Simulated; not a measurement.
**AlH₃O (triplet): inputs that go wrong at a displaced geometry (v1)**

3 inputs are run for AlH₃O (triplet) as typed; the log has to tell whether the result can be used and what must change.

Computed with an electronic-structure code, Gaussian basis. Level: the settings change from run to run.

30 further runs of the same task are left out: 11 for a known fault of the program, 7 that didn't finish, 12 set aside as unsound or not needed.

## (1) The system

The geometry is a PBE0/def2-TZVP stationary point (not a proven minimum) with its atoms shifted at random (size 0.040 Å).

5 atoms, charge 0, spin multiplicity 3.

Atoms are counted from 1 here; the program's logs count them from 0.

Bond lengths: Al1–O2 1.717 Å, Al1–H3 1.895 Å, Al1–H4 1.865 Å, O2–H5 1.023 Å. Angles: O2–Al1–H3 77.4°, O2–Al1–H4 77.1°, H3–Al1–H4 154.5°, Al1–O2–H5 174.4°.

## (2) Try 1

File in.yaml:

```yaml
crystal:
  periodic: [false, false, false]
  atoms:
    - {symbol: Al, position_ang: [0.002624, 0.005175, 0.675064]}
    - {symbol: O, position_ang: [0.001791, -0.010968, -1.041487]}
    - {symbol: H, position_ang: [0.049755, 1.849925, 0.245575]}
    - {symbol: H, position_ang: [-0.053022, -1.816055, 0.275377]}
    - {symbol: H, position_ang: [-0.095406, 0.001707, -2.059837]}
basis:
  gaussian: {orbitals: cc-pVDZ}
magnetization: {spin_polarized: false, initial_magnetization: 2}
correlation: {method: sc_nevpt2, electrons: outside_noble_gas, active_space: {window: {electrons: 4, orbitals: 4}, states: [{multiplicity: 3, irrep: T2g, weights: [1]}]}}
```

The run is started by

```console
$ dft run in.yaml --threads 1 --pin off --events-out ev --progress --plain --max-ram 2393MiB
```

Standard output:

```text
Functional definition: HF
  name "HF"
  cite "Fock, Z. Phys. 61, 126 (1930) doi:10.1007/BF01340294"
  parent pbe
  exchange = exact_x
  correlation = 0
873 factors; integrals over basis functions are off by at most 2.0e-7 eV
mean field evaluation 1: about -8660.4994 eV, gradient 3.3e1 eV
mean field evaluation 2: about -8660.5352 eV, gradient 3.3e1 eV
mean field evaluation 4: about -8662.9532 eV, gradient 3.2e0 eV
mean field evaluation 8: about -8663.0368 eV, gradient 1.1e0 eV
mean field evaluation 16: about -8663.1161 eV, gradient 1.5e-4 eV
mean field evaluation 32: about -8663.0453 eV, gradient 2.0e0 eV
mean field -8663.11606821 eV, -318.3636434358 hartree, gradient 3.2e-6 eV, S^2 2.000000; 4 other end points of the search recorded, 0 dependent functions left out
reference -8663.11606821 eV, -318.3636434358 hartree; 13, 11 occupied and 34, 36 virtual orbitals, 873 factors
Error: the irrep T2g is not accepted for these orbitals, which take A, or 1 to 1
```

Wall time 0.87 s (1 thread of Arm Neoverse V1, shared host).

Diagnosis: The run stopped with an error. The symmetry label isn't in the molecule's group. Fix: name an irrep that the log lists.

## (3) Try 2

File in.yaml:

```yaml
crystal:
  periodic: [false, false, false]
  atoms:
    - {symbol: Al, position_ang: [0.002624, 0.005175, 0.675064]}
    - {symbol: O, position_ang: [0.001791, -0.010968, -1.041487]}
    - {symbol: H, position_ang: [0.049755, 1.849925, 0.245575]}
    - {symbol: H, position_ang: [-0.053022, -1.816055, 0.275377]}
    - {symbol: H, position_ang: [-0.095406, 0.001707, -2.059837]}
basis:
  gaussian: {orbitals: cc-pVDZ}
magnetization: {spin_polarized: false, initial_magnetization: 2}
correlation: {method: fic_mrcisd_q, electrons: outside_noble_gas}
scf: {lower_state_search: off}
```

Same command.

Standard output:

```text
Error: this correlation method needs an active space: name one as the reference
```

Run time: 0.03 s. Hardware: 1 thread of Arm Neoverse V1, shared host.

**Diagnosis.** The run was refused. This method needs an active space and has none. Cure: add an active_space block.

## (4) Try 3

File in.yaml:

```yaml
crystal:
  periodic: [false, false, false]
  atoms:
    - {symbol: Al, position_ang: [0.002624, 0.005175, 0.675064]}
    - {symbol: O, position_ang: [0.001791, -0.010968, -1.041487]}
    - {symbol: H, position_ang: [0.049755, 1.849925, 0.245575]}
    - {symbol: H, position_ang: [-0.053022, -1.816055, 0.275377]}
    - {symbol: H, position_ang: [-0.095406, 0.001707, -2.059837]}
basis:
  gaussian: {orbitals: def2-SVP}
magnetization: {spin_polarized: false, initial_magnetization: 2}
correlation: {active_space: {window: {electrons: 4, orbitals: 4}, states: [{multiplicity: 3, weights: [1, 1]}], root: 5}}
scf: {lower_state_search: off}
```

Launched as before.

Standard output:

```text
Error: the active space averages no state 5, counted from zero
```

Wall time 0.03 s (1 thread of Arm Neoverse V1, shared host).

**Diagnosis.** The run was refused. The root asked for lies beyond the states averaged. Cure: average more states or name a lower root.

## (5) How the runs ended

```csv
try,level,ended,cause,time
1,"NEVPT2(4,4)/cc-pVDZ",stopped by an error,the symmetry label isn't in the molecule's group,0.87 s
2,'fic_mrcisd_q'/cc-pVDZ,refused,this method needs an active space and has none,0.03 s
3,"CASSCF(4,4)/def2-SVP",refused,the root asked for lies beyond the states averaged,0.03 s
```

1 stopped by an error, 2 refused.
